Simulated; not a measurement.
# SiPH₃ (triplet): one geometry, many settings

What do other methods and options give for SiPH₃ (triplet) at this geometry, and how long do they take?

Computed with an electronic-structure code, Gaussian basis. Level: the settings change from run to run.

30 further runs of the same task are left out: 2 for a known fault of the program, 11 that didn't finish, 17 set aside as unsound or not needed. Runs told in other sessions of the task aren't counted.

**1. The geometry**

The geometry is a PBE0/def2-TZVP stationary point (not a proven minimum).

5 atoms, charge 0, spin multiplicity 3.

Atoms are counted from 1 here; the program's logs count them from 0.

Bond lengths: Si1–P2 2.245 Å, Si1–H3 1.489 Å, Si1–H4 1.489 Å, Si1–H5 1.489 Å. Angles: P2–Si1–H3 110.2°, P2–Si1–H4 110.2°, P2–Si1–H5 110.2°, H3–Si1–H4 108.7°, H3–Si1–H5 108.7°, H4–Si1–H5 108.7°.

**2. MP2 on UHF/6-31G**

The input, in.yaml:

```yaml
crystal:
  periodic: [false, false, false]
  atoms:
    - {symbol: Si, position_ang: [-1.095022, -0.008048, 0.002339]}
    - {symbol: P, position_ang: [1.149978, 0.008452, -0.002457]}
    - {symbol: H, position_ang: [-1.619119, 1.385319, 0.005761]}
    - {symbol: H, position_ang: [-1.601124, -0.712390, 1.212266]}
    - {symbol: H, position_ang: [-1.606323, -0.708402, -1.207717]}
basis:
  gaussian: {orbitals: 6-31G}
magnetization: {spin_polarized: true, initial_magnetization: 2}
correlation: {method: mp2, electrons: outside_noble_gas}
output: {forces: true}
```

Run with:

```bash
$ dft run in.yaml --threads 1 --pin off --events-out ev --progress --plain --max-ram 2393MiB
```

What it wrote:

```text
Functional definition: HF
  name "HF"
  cite "Fock, Z. Phys. 61, 126 (1930) doi:10.1007/BF01340294"
  parent pbe
  exchange = exact_x
  correlation = 0
376 factors; integrals over basis functions are off by at most 1.8e-4 eV
mean field evaluation 1: about -17177.4317 eV, gradient 6.8e0 eV
mean field evaluation 2: about -17177.4367 eV, gradient 6.8e0 eV
mean field evaluation 4: about -17178.1494 eV, gradient 5.6e-1 eV
mean field evaluation 8: about -17178.1574 eV, gradient 9.7e-3 eV
mean field -17178.15744615 eV, -631.2856423727 hartree, gradient 1.8e-6 eV, S^2 2.013436; 0 other end points of the search recorded, 0 dependent functions left out
10 core orbitals not correlated: weight in the atoms' cores, before any rotation towards them, 1.000 or more for the frozen orbitals, at most 0.000 for the correlated occupied ones
reference -17178.15744615 eV, -631.2856423727 hartree; 7, 5 occupied and 15, 17 virtual orbitals, 376 factors
second order -2.16340228 eV of doubles, -0.00000000 eV of singles
the calculation of the forces begins
Total energy: -17180.32084843 eV, -631.3651459403 hartree
Atom 0 at    -1.095022    -0.008048     0.002339 Å, force    -1.079356    -0.007928     0.002306 eV/Å
Atom 1 at     1.149978     0.008452    -0.002457 Å, force     1.487714     0.010934    -0.003178 eV/Å
Atom 2 at    -1.619119     1.385319     0.005761 Å, force    -0.138441     0.315173     0.000817 eV/Å
Atom 3 at    -1.601124    -0.712390     1.212266 Å, force    -0.134370    -0.159541     0.273853 eV/Å
Atom 4 at    -1.606323    -0.708402    -1.207717 Å, force    -0.135547    -0.158639    -0.273798 eV/Å
Dipole moment:    -0.231053    -0.001698     0.000494 e Å
```

Run time: 0.54 s. Hardware: 1 thread of Arm Neoverse V1, shared host.

From the report: ⟨S²⟩ of the determinant 2.013 (pure triplet: 2.00).

**3. HF (ROHF)/cc-pVDZ**

in.yaml: that of step 2 with these lines changed.

```diff
@@ -9,5 +9,5 @@
 basis:
-  gaussian: {orbitals: 6-31G}
-magnetization: {spin_polarized: true, initial_magnetization: 2}
-correlation: {method: mp2, electrons: outside_noble_gas}
-output: {forces: true}
+  gaussian: {orbitals: cc-pVDZ}
+magnetization: {spin_polarized: false, initial_magnetization: 2}
+hamiltonian: {xc: hf}
+output: {orbitals: {seedname: orbitals}}
```

The command is unchanged.

What it wrote:

```text
Functional definition: HF
  name "HF"
  cite "Fock, Z. Phys. 61, 126 (1930) doi:10.1007/BF01340294"
  parent pbe
  exchange = exact_x
  correlation = 0
503 factors; integrals over basis functions are off by at most 1.0e-3 eV
mean field evaluation 1: about -17179.8638 eV, gradient 1.0e1 eV
mean field evaluation 2: about -17179.8666 eV, gradient 1.0e1 eV
mean field evaluation 4: about -17180.8345 eV, gradient 5.4e-1 eV
mean field evaluation 8: about -17180.8363 eV, gradient 1.3e-4 eV
mean field -17180.83625415 eV, -631.3840867510 hartree, gradient 1.5e-5 eV, S^2 2.000000; 0 other end points of the search recorded, 0 dependent functions left out
reference -17180.83625415 eV, -631.3840867510 hartree; 17, 15 occupied and 34, 36 virtual orbitals, 503 factors
Total energy: -17180.83625415 eV, -631.3840867510 hartree
```

It took 0.42 s on 1 thread of Arm Neoverse V1, shared host.

**4. HF (ROHF)/cc-pVDZ**

in.yaml: that of step 3 with these lines changed.

```diff
@@ -9,5 +9,6 @@
 basis:
-  gaussian: {orbitals: cc-pVDZ}
+  gaussian: {orbitals: cc-pVDZ, fitting: {mean_field: def2-universal-jkfit}}
 magnetization: {spin_polarized: false, initial_magnetization: 2}
-hamiltonian: {xc: hf}
-output: {orbitals: {seedname: orbitals}}
+hamiltonian: {xc: hf, pseudopotentials: {relativity: none}}
+scf: {lower_state_search: off}
+output: {forces: true, orbitals: {seedname: orbitals}}
```

Same command.

What it wrote, cut to the lines that bear on the results:

```text
Functional definition: HF
  name "HF"
  cite "Fock, Z. Phys. 61, 126 (1930) doi:10.1007/BF01340294"
  parent pbe
[...]
310 factors; integrals over basis functions are off by at most 3.5e-1 eV
[...]
mean field -17180.83565467 eV, -631.3840647206 hartree, gradient 1.6e-6 eV, S^2 2.000000; 0 other end points of the search recorded, 0 dependent functions left out
[...]
reference -17180.83565467 eV, -631.3840647206 hartree; 17, 15 occupied and 34, 36 virtual orbitals, 310 factors
Total energy: -17180.83565467 eV, -631.3840647206 hartree
Atom 0 at    -1.095022    -0.008048     0.002339 Å, force    -0.647342    -0.004752     0.001383 eV/Å
Atom 1 at     1.149978     0.008452    -0.002457 Å, force     0.584129     0.004293    -0.001248 eV/Å
Atom 2 at    -1.619119     1.385319     0.005761 Å, force     0.021151    -0.010572    -0.000063 eV/Å
Atom 3 at    -1.601124    -0.712390     1.212266 Å, force     0.021011     0.005531    -0.009322 eV/Å
Atom 4 at    -1.606323    -0.708402    -1.207717 Å, force     0.021051     0.005500     0.009249 eV/Å
Dipole moment:    -0.138977    -0.001022     0.000297 e Å
Checks for a lower state left out: stability, starts, cluster_reference, orbital_swaps, neighbouring_geometries, increment
```

Run time: 0.18 s. Hardware: 1 thread of Arm Neoverse V1, shared host.

**5. BCCD(T)/cc-pVDZ**

The input, in.yaml:

```yaml
crystal:
  periodic: [false, false, false]
  atoms:
    - {symbol: Si, position_ang: [-1.095022, -0.008048, 0.002339]}
    - {symbol: P, position_ang: [1.149978, 0.008452, -0.002457]}
    - {symbol: H, position_ang: [-1.619119, 1.385319, 0.005761]}
    - {symbol: H, position_ang: [-1.601124, -0.712390, 1.212266]}
    - {symbol: H, position_ang: [-1.606323, -0.708402, -1.207717]}
basis:
  gaussian: {orbitals: cc-pVDZ}
magnetization: {spin_polarized: true, initial_magnetization: 2}
hamiltonian: {xc: {name: B3LYP}}
correlation: {method: bccd_t, electrons: outside_noble_gas}
scf: {lower_state_search: off}
```

Launched as before.

What it wrote, cut to the lines that bear on the results:

```text
Functional definition: B3LYP
  name "B3LYP"
  cite "Stephens, Devlin, Chabalowski & Frisch, J. Phys. Chem. 98, 11623 (1994) doi:10.1021/j100096a001"
  cite "Becke, Phys. Rev. A 38, 3098 (1988) doi:10.1103/PhysRevA.38.3098"
  cite "Lee, Yang & Parr, Phys. Rev. B 37, 785 (1988) doi:10.1103/PhysRevB.37.785"
  cite "Vosko, Wilk & Nusair, Can. J. Phys. 58, 1200 (1980) doi:10.1139/p80-159"
[...]
503 factors; integrals over basis functions are off by at most 1.0e-3 eV
[...]
mean field -17214.43320748 eV, -632.6187520130 hartree, gradient 5.4e-6 eV, S^2 2.005155; 0 other end points of the search recorded, 0 dependent functions left out
10 core orbitals not correlated: weight in the atoms' cores, before any rotation towards them, 1.000 or more for the frozen orbitals, at most 0.000 for the correlated occupied ones
reference -17180.60353550 eV, -631.3755344982 hartree; 7, 5 occupied and 34, 36 virtual orbitals, 503 factors
second order -5.14311106 eV of doubles, -0.20260219 eV of singles
cycle   1  -6.06144743 eV  change   -7.2e-1 eV  update   6.3e-2
[...]
cycle   9  -6.32498975 eV  change    5.4e-6 eV  update   8.7e-6
perturbative correction -0.15328193 eV, -0.0056330072 hartree
Total energy: -17187.08180718 eV, -631.6136065915 hartree
Checks for a lower state left out: stability, starts, cluster_reference, orbital_swaps, neighbouring_geometries, increment
```

Wall time 2.3 s (1 thread of Arm Neoverse V1, shared host).

From the report: ⟨S²⟩ of the determinant 2.005 (pure triplet: 2.00); correlation -6.4783 eV; largest double amplitude 0.04.

**6. NEVPT4(SD)(4,6)/6-31G**

in.yaml: that of step 5 with these lines changed.

```diff
@@ -9,6 +9,4 @@
 basis:
-  gaussian: {orbitals: cc-pVDZ}
-magnetization: {spin_polarized: true, initial_magnetization: 2}
-hamiltonian: {xc: {name: B3LYP}}
-correlation: {method: bccd_t, electrons: outside_noble_gas}
-scf: {lower_state_search: off}
+  gaussian: {orbitals: 6-31G}
+magnetization: {spin_polarized: false, initial_magnetization: 2}
+correlation: {method: fic_nevpt4_sd, electrons: valence, active_space: {window: {electrons: 4, orbitals: 6}, states: [{multiplicity: 3, weights: [0.5, 1, 1]}]}}
```

Launched as before.

What it wrote, cut to the lines that bear on the results:

```text
Functional definition: HF
  name "HF"
  cite "Fock, Z. Phys. 61, 126 (1930) doi:10.1007/BF01340294"
  parent pbe
[...]
686 factors; integrals over basis functions are off by at most 4.6e-8 eV
[...]
mean field -17178.08572556 eV, -631.2830066895 hartree, gradient 1.5e-6 eV, S^2 2.000000; 0 other end points of the search recorded, 0 dependent functions left out
reference -17178.08572556 eV, -631.2830066895 hartree; 17, 15 occupied and 15, 17 virtual orbitals, 686 factors
state -17178.43740746 eV, -631.2959307611 hartree
state -17175.86095210 eV, -631.2012477730 hartree
state -17175.86095205 eV, -631.2012477713 hartree
state -17178.43740746 eV, -631.2959307611 hartree; corrected -17180.99125538 eV, -631.3897829412 hartree
state -17175.86095210 eV, -631.2012477730 hartree; corrected -17178.43165133 eV, -631.2957192272 hartree
state -17175.86095205 eV, -631.2012477713 hartree; corrected -17178.43165128 eV, -631.2957192255 hartree
Total energy: -17178.94357212 eV, -631.3145319693 hartree
```

Wall time 2.7 s (1 thread of Arm Neoverse V1, shared host).

From the report: 112 determinants; active occupations (of the averaged states) 1.39, 1.39, 1.19, 0.01, 0.01, 0.01.

**7. NEVPT2(4,3)/cc-pVDZ**

in.yaml: that of step 6 with these lines changed.

```diff
@@ -9,4 +9,6 @@
 basis:
-  gaussian: {orbitals: 6-31G}
+  gaussian: {orbitals: cc-pVDZ}
 magnetization: {spin_polarized: false, initial_magnetization: 2}
-correlation: {method: fic_nevpt4_sd, electrons: valence, active_space: {window: {electrons: 4, orbitals: 6}, states: [{multiplicity: 3, weights: [0.5, 1, 1]}]}}
+hamiltonian: {pseudopotentials: {relativity: none}}
+correlation: {method: sc_nevpt2, electrons: outside_noble_gas, active_space: {window: {electrons: 4, orbitals: 3}, states: [{multiplicity: 3, weights: [1, 0.5]}], root: 1}}
+output: {forces: true}
```

Same command.

What it wrote, cut to the lines that bear on the results:

```text
Functional definition: HF
  name "HF"
  cite "Fock, Z. Phys. 61, 126 (1930) doi:10.1007/BF01340294"
  parent pbe
[...]
977 factors; integrals over basis functions are off by at most 1.8e-7 eV
[...]
mean field -17180.83630616 eV, -631.3840886623 hartree, gradient 1.3e-6 eV, S^2 2.000000; 0 other end points of the search recorded, 0 dependent functions left out
reference -17180.83630616 eV, -631.3840886623 hartree; 17, 15 occupied and 34, 36 virtual orbitals, 977 factors
state -17180.81671801 eV, -631.3833688111 hartree
state -17178.17819293 eV, -631.2864048028 hartree
state -17180.81671801 eV, -631.3833688111 hartree; corrected -17185.81272118 eV, -631.5669685412 hartree
state -17178.17819293 eV, -631.2864048028 hartree; corrected -17183.24858785 eV, -631.4727383791 hartree
[...]
Total energy: -17183.24858785 eV, -631.4727383791 hartree
Atom 0 at    -1.095022    -0.008048     0.002339 Å, force    -0.792985     0.159688     0.001967 eV/Å
Atom 1 at     1.149978     0.008452    -0.002457 Å, force     0.192383    -0.152517    -0.000665 eV/Å
Atom 2 at    -1.619119     1.385319     0.005761 Å, force     0.038260    -0.018005    -0.000112 eV/Å
Atom 3 at    -1.601124    -0.712390     1.212266 Å, force     0.281270     0.005341     0.045264 eV/Å
Atom 4 at    -1.606323    -0.708402    -1.207717 Å, force     0.281073     0.005492    -0.046454 eV/Å
Dipole moment:    -0.264591    -0.010995     0.000550 e Å
```

Wall time 3.1 s (1 thread of Arm Neoverse V1, shared host).

From the report: 4 determinants; active occupations (of the averaged states) 1.67, 1.33, 1.00.

**8. The runs in one table**


| level | correlated | functions | energy (eV) | from UCCSDT(Q) (meV) | time |
| --- | --- | --- | --- | --- | --- |
| MP2 on UHF/6-31G | outside noble gas | 32 | -17180.3208 |  | 0.54 s |
| HF (ROHF)/cc-pVDZ |  | 51 | -17180.8363 | 6379.2 | 0.42 s |
| HF (ROHF)/cc-pVDZ |  | 51 | -17180.8357 |  | 0.18 s |
| BCCD(T)/cc-pVDZ (on B3LYP orbitals) | outside noble gas | 51 | -17187.0818 | 133.7 | 2.3 s |
| NEVPT4(SD)(4,6)/6-31G (mean of several states) | valence | 32 | -17178.9436 |  | 2.7 s |
| NEVPT2(4,3)/cc-pVDZ (excited root 1 of an average) | outside noble gas | 51 | -17183.2486 |  | 3.1 s |

**9. Results**

| quantity | value |
| --- | --- |
| runs | 6 |
| quickest | HF (ROHF)/cc-pVDZ, 0.18 s |
| slowest | NEVPT2(4,3)/cc-pVDZ (excited root 1 of an average), 3.1 s |

What this shows: Total energies in different bases, with other cores or another treatment of relativity can't be set against each other. NEVPT2(4,3)/cc-pVDZ (excited root 1 of an average) took 17 times as long as HF (ROHF)/cc-pVDZ; the jobs differ in more than the method. Hartree-Fock, CASSCF and CASCI lack dynamic correlation by design. Cores frozen from Kohn-Sham orbitals shift the total energy.
